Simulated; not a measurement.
Chalcopyrite CdSiAs2 (cell taken from a computed entry) was calculated with LDA (PAW).

Numerical settings: plane-wave cutoff 520 eV, 8×8×8 k mesh, Fermi–Dirac smearing 0.01 eV, scalar-relativistic PAW data made under PBE.

Cell (relaxed with PBEsol):

```yaml
crystal:
  lattice:
    - [-2.93818, 2.93818, 5.47961]
    - [2.93818, -2.93818, 5.47961]
    - [2.93818, 2.93818, -5.47961]
  atoms:
    - { symbol: Cd, position: [0.75000, 0.25000, 0.50000] }
    - { symbol: Cd, position: [0.00000, 0.00000, 0.00000] }
    - { symbol: Si, position: [0.25000, 0.75000, 0.50000] }
    - { symbol: Si, position: [0.50000, 0.50000, 0.00000] }
    - { symbol: As, position: [0.58776, 0.12500, 0.96276] }
    - { symbol: As, position: [0.87500, 0.83776, 0.46276] }
    - { symbol: As, position: [0.16224, 0.62500, 0.03724] }
    - { symbol: As, position: [0.37500, 0.41224, 0.53724] }
```

Q: Estimate the band gap that the calculation returns.

A: 
band gap: 0.47 eV

Measured, for comparison: band gap 1.55 eV (temperature not stated, no zero-point or thermal correction, direct, our sources range from 1.55 to 1.60; as tabulated in Rashkeev et al. (1999), arXiv:cond-mat/9809378).

Note: cell and atoms aren't relaxed at this level (largest force component 0.07 eV/Å, pressure -1.9 GPa).

Spin–orbit coupling is not included.

The computed numbers hold no vibrational or temperature effects.
